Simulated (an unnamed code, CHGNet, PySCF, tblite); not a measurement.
## Cohesive energy of zinc-blende BP: levels of theory against measurement

Reference value: 5.14 eV/atom (measured, static lattice: zero-point vibration energy added, our sources range from 5.14 to 5.20; as tabulated in Mejia-Rodriguez and Trickey (2018), arXiv:1807.09216).

| level (code) | value (eV/atom) | cell (Å³/atom) | error (eV/atom) |
|---|---|---|---|
| IPEA1-xTB (tblite) | 9.30 | 11.58 | +4.16 |
| CHGNet 0.3.0 | 4.72 | 11.71 | -0.42 |
| LDA (unnamed code) | 6.23 | 11.32 | +1.09 |
| PBE (unnamed code) | 5.29 | 11.76 | +0.15 |
| PBE-D3(BJ) (unnamed code) | 5.62 | 11.45 | +0.48 |
| r²SCAN-D4 (unnamed code) | 5.41 | 11.55 | +0.27 |
| r²SCAN+rVV10 (unnamed code) | 5.42 | 11.63 | +0.28 |
| B3LYP (VWN-RPA form) (unnamed code) | 4.81 | 11.86 | -0.33 |
| PBE0 (unnamed code) | 5.26 | 11.57 | +0.12 |
| Hartree–Fock (PySCF) | 3.49 ± 0.08 | 11.98 | -1.65 |
| MP2 (PySCF) | 5.78 ± 0.2 | 11.29 | +0.64 |
| CCSD (PySCF) | 5.21 ± 0.2 | 11.46 | +0.07 |

Leaving aside IPEA1-xTB (doubt noted below), CHGNet 0.3.0 (doubt noted below): CCSD (+0.07 eV/atom), PBE0 (+0.12) and PBE (+0.15) come closest, and the bar of ±0.2 on CCSD is too wide to rank these three. Among them Hartree–Fock (-1.65 eV/atom) misses by most.

Free atoms are spin-polarised, in the lowest state found; at levels without +SOC their spin–orbit coupling is left out.  A ± on a computed value is a rough bar: the spread of its extrapolation, a floor set from checks against published values, or a statistical error. IPEA1-xTB: the free atoms are run in the same model without spin. IPEA1-xTB: this parameter set was refitted to ionisation energies, not structures. IPEA1-xTB: the run uses a supercell at the zone centre in place of a k mesh. CHGNet 0.3.0: free atoms can lie outside what these potentials were trained on. Each level is taken at its own relaxed cell. Cutoffs and k meshes differ between the levels. The unnamed code's density-functional and Hartree–Fock values are scalar-relativistic unless marked +SOC, with PAW data made under PBE.

Machine-learned potentials (CHGNet 0.3.0) are trained on DFT data: a solid inside that data is no test of them.

Differences are worked out from the printed values.

The unnamed code is a quantum-chemistry and plane-wave program.
